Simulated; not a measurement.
**NH (triplet): one geometry, many settings**

What do other methods and options give for NH (triplet) at this geometry, and how long do they take?

Program: an electronic-structure code, Gaussian basis. Level of theory: the settings change from run to run. These are calculated values, not measurements.

12 further runs of the same task are left out: 3 that didn't finish, 9 set aside as unsound or not needed.

## Step 1: What is computed

The geometry is an MP2(full)/6-31G* stationary point (not a proven minimum).

2 atoms, charge 0, spin multiplicity 3.

Atoms are counted from 1 here; the program's logs count them from 0.

Bond lengths: N1–H2 1.039 Å.

Coordinates:

```xyz
2
HN
N     0.0000    0.0000    0.0000
H     0.0000    0.0000    1.0394
```

## Step 2: CCSD on UHF/cc-pVDZ

File in.yaml:

```yaml
crystal:
  periodic: [false, false, false]
  atoms:
    - {symbol: N, position_ang: [0.000000, 0.000000, 0.000000]}
    - {symbol: H, position_ang: [0.000000, 0.000000, 1.039430]}
basis:
  gaussian: {orbitals: cc-pVDZ}
magnetization: {spin_polarized: true, initial_magnetization: 2}
correlation: {method: ccsd, electrons: outside_noble_gas}
scf: {lower_state_search: off}
```

Command:

```bash
$ dft run in.yaml --threads 1 --pin off --events-out ev --progress --plain --max-ram 2502MiB
```

The log of the run:

```text
Functional definition: HF
  name "HF"
  cite "Fock, Z. Phys. 61, 126 (1930) doi:10.1007/BF01340294"
  parent pbe
  exchange = exact_x
  correlation = 0
these checks for a lower state are left out or cut short: stability, starts, cluster_reference, orbital_swaps, neighbouring_geometries, increment
182 factors; integrals over basis functions are off by at most 5.9e-4 eV
mean field evaluation 1: about -1495.3773 eV, gradient 7.7e0 eV
mean field evaluation 2: about -1495.3773 eV, gradient 7.7e0 eV
mean field evaluation 4: about -1495.7117 eV, gradient 5.6e-1 eV
mean field evaluation 8: about -1495.7147 eV, gradient 8.7e-6 eV
mean field -1495.71466953 eV, -54.9665002734 hartree, gradient 1.2e-6 eV, S^2 2.013899; 0 other end points of the search recorded, 0 dependent functions left out
1 core orbitals not correlated: weight in the atoms' cores, before any rotation towards them, 1.000 or more for the frozen orbitals, at most 0.000 for the correlated occupied ones
reference -1495.71466953 eV, -54.9665002734 hartree; 4, 2 occupied and 14, 16 virtual orbitals, 182 factors
second order -2.82449021 eV of doubles, -0.00000000 eV of singles
cycle   1  -3.22476086 eV  change   -4.0e-1 eV  update   3.4e-2
cycle   2  -3.34809912 eV  change   -1.2e-1 eV  update   1.3e-2
cycle   3  -3.35661510 eV  change   -8.5e-3 eV  update   4.1e-3
cycle   4  -3.35705847 eV  change   -4.4e-4 eV  update   1.4e-3
cycle   5  -3.35747637 eV  change   -4.2e-4 eV  update   6.5e-4
cycle   6  -3.35763031 eV  change   -1.5e-4 eV  update   2.6e-4
cycle   7  -3.35765878 eV  change   -2.8e-5 eV  update   8.3e-5
cycle   8  -3.35763504 eV  change    2.4e-5 eV  update   2.3e-5
cycle   9  -3.35763945 eV  change   -4.4e-6 eV  update   5.5e-6
Total energy: -1499.07230898 eV, -55.0898912473 hartree
Checks for a lower state left out: stability, starts, cluster_reference, orbital_swaps, neighbouring_geometries, increment
```

It took 0.24 s on 1 thread of Intel Xeon Platinum 8488C, shared host.

From the report: ⟨S²⟩ of the determinant 2.014 (pure triplet: 2.00); correlation -3.3576 eV; T1 0.008; largest double amplitude 0.05.

## Step 3: CASSCF(4,7)/6-31++G**

File in.yaml:

```yaml
crystal:
  periodic: [false, false, false]
  atoms:
    - {symbol: N, position_ang: [0.000000, 0.000000, 0.000000]}
    - {symbol: H, position_ang: [0.000000, 0.000000, 1.039430]}
basis:
  gaussian: {orbitals: "6-31++G**"}
magnetization: {spin_polarized: false, initial_magnetization: 2}
correlation: {active_space: {window: {electrons: 4, orbitals: 7}}}
output: {forces: true}
```

Same command.

The log of the run:

```text
Functional definition: HF
  name "HF"
  cite "Fock, Z. Phys. 61, 126 (1930) doi:10.1007/BF01340294"
  parent pbe
  exchange = exact_x
  correlation = 0
233 factors; integrals over basis functions are off by at most 7.8e-4 eV
mean field evaluation 1: about -1495.1024 eV, gradient 8.9e0 eV
mean field evaluation 2: about -1495.1023 eV, gradient 8.9e0 eV
mean field evaluation 4: about -1495.4735 eV, gradient 9.5e-1 eV
mean field evaluation 8: about -1495.4801 eV, gradient 6.7e-6 eV
mean field -1495.48008854 eV, -54.9578795811 hartree, gradient 6.7e-7 eV, S^2 2.000000; 0 other end points of the search recorded, 0 dependent functions left out
reference -1495.48008854 eV, -54.9578795811 hartree; 5, 3 occupied and 20, 22 virtual orbitals, 233 factors
state -1496.67630386 eV, -55.0018396833 hartree
the calculation of the forces begins
Total energy: -1496.67630386 eV, -55.0018396833 hartree
Atom 0 at     0.000000     0.000000     0.000000 Å, force    -0.000000    -0.000000    -0.323044 eV/Å
Atom 1 at     0.000000     0.000000     1.039430 Å, force     0.000000     0.000000     0.323044 eV/Å
Dipole moment:    -0.000000     0.000000     0.358099 e Å
```

It took 0.79 s on 1 thread of Intel Xeon Platinum 8488C, shared host.

From the report: 441 determinants; active occupations 1.97, 1.00, 1.00, 0.03, 0.00, 0.00, 0.00.

## Step 4: BCCD on ROHF/6-31G

File in.yaml:

```yaml
crystal:
  periodic: [false, false, false]
  atoms:
    - {symbol: N, position_ang: [0.000000, 0.000000, 0.000000]}
    - {symbol: H, position_ang: [0.000000, 0.000000, 1.039430]}
basis:
  gaussian: {orbitals: 6-31G, point_charges: [{charge: -1.00, position_ang: [4.318, -0.368, 0.264]}]}
magnetization: {spin_polarized: false, initial_magnetization: 2}
correlation: {method: bccd, electrons: outside_noble_gas, diis_vectors: 4}
```

Same command.

The log of the run (excerpt; [...] marks lines left out):

```text
Functional definition: HF
  name "HF"
  cite "Fock, Z. Phys. 61, 126 (1930) doi:10.1007/BF01340294"
  parent pbe
[...]
164 factors; integrals over basis functions are off by at most 3.8e-4 eV
[...]
mean field -1494.96802518 eV, -54.9390615995 hartree, gradient 2.0e-6 eV, S^2 2.000000; 0 other end points of the search recorded, 0 dependent functions left out
1 core orbitals not correlated: weight in the atoms' cores, before any rotation towards them, 1.000 or more for the frozen orbitals, at most 0.000 for the correlated occupied ones
reference -1494.96802518 eV, -54.9390615995 hartree; 4, 2 occupied and 6, 8 virtual orbitals, 164 factors
second order -1.55097040 eV of doubles, -0.06514728 eV of singles
cycle   1  -1.89374531 eV  change   -2.8e-1 eV  update   3.4e-2
[...]
cycle  11  -1.99171665 eV  change    1.6e-6 eV  update   1.2e-6
Total energy: -1496.95974182 eV, -55.0122558363 hartree
```

It took 0.21 s on 1 thread of Intel Xeon Platinum 8488C, shared host.

From the report: correlation -1.9917 eV; largest double amplitude 0.05.

## Step 5: BCCD on ROHF/cc-pVTZ

File in.yaml:

```yaml
crystal:
  periodic: [false, false, false]
  atoms:
    - {symbol: N, position_ang: [0.000000, 0.000000, 0.000000]}
    - {symbol: H, position_ang: [0.000000, 0.000000, 1.039430]}
basis:
  gaussian: {orbitals: cc-pVTZ}
magnetization: {spin_polarized: false, initial_magnetization: 2}
correlation: {method: bccd, electrons: outside_noble_gas}
```

The command is unchanged.

The log of the run (excerpt; [...] marks lines left out):

```text
Functional definition: HF
  name "HF"
  cite "Fock, Z. Phys. 61, 126 (1930) doi:10.1007/BF01340294"
  parent pbe
[...]
257 factors; integrals over basis functions are off by at most 1.0e-3 eV
[...]
mean field -1495.90415133 eV, -54.9734636009 hartree, gradient 2.7e-6 eV, S^2 2.000000; 0 other end points of the search recorded, 0 dependent functions left out
1 core orbitals not correlated: weight in the atoms' cores, before any rotation towards them, 1.000 or more for the frozen orbitals, at most 0.000 for the correlated occupied ones
reference -1495.90415133 eV, -54.9734636009 hartree; 4, 2 occupied and 39, 41 virtual orbitals, 257 factors
second order -3.81723894 eV of doubles, -0.12620986 eV of singles
cycle   1  -4.33103782 eV  change   -3.9e-1 eV  update   3.4e-2
[...]
cycle   9  -4.44192717 eV  change   -4.9e-6 eV  update   6.1e-6
Total energy: -1500.34607850 eV, -55.1367014136 hartree
```

It took 1.4 s on 1 thread of Intel Xeon Platinum 8488C, shared host.

From the report: correlation -4.4419 eV; largest double amplitude 0.04.

## Step 6: The runs in one table

Where basis and cores are those of an earlier FCI/cc-pVDZ run (-1499.1231 eV), and the state is the same kind, the miss against it is given.

| level | correlated | functions | energy (eV) | from FCI (meV) | time |
| --- | --- | --- | --- | --- | --- |
| CCSD on UHF/cc-pVDZ | outside noble gas | 19 | -1499.0723 | 50.8 | 0.24 s |
| CASSCF(4,7)/6-31++G** |  | 25 | -1496.6763 |  | 0.79 s |
| BCCD on ROHF/6-31G (beside a point charge) | outside noble gas | 11 | -1496.9597 |  | 0.21 s |
| BCCD on ROHF/cc-pVTZ | outside noble gas | 44 | -1500.3461 |  | 1.4 s |

## Step 7: Summary of results

| quantity | value |
| --- | --- |
| runs | 4 |
| quickest | BCCD on ROHF/6-31G (beside a point charge), 0.21 s |
| slowest | BCCD on ROHF/cc-pVTZ, 1.4 s |

Total energies in different bases, with other cores or another treatment of relativity can't be set against each other. BCCD on ROHF/cc-pVTZ took 6 times as long as BCCD on ROHF/6-31G (beside a point charge); the jobs differ in more than the method.
